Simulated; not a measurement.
**Question.** Rb (bcc (W type), space group No. 229) is relaxed with plane-wave PAW PBE+D3(BJ). What lattice parameters of the conventional cell result?

**Answer.** a = 5.558 Å.

Measured, for comparison: a (Å) 5.576 [static lattice; 0 K; as given in Gábor I. Csonka, John P. Perdew, Adrienn Ruzsinszky et al., Physical Review B (2009), arXiv:0903.4037] against 5.558. The calculation is for a static lattice.

Space group Im-3m (bcc (W type)). The cell was relaxed with PBE+D3(BJ) under the symmetry of its start. The pairwise dispersion correction was not fitted to metals.

Potentials: the later of the program's two PAW sets.
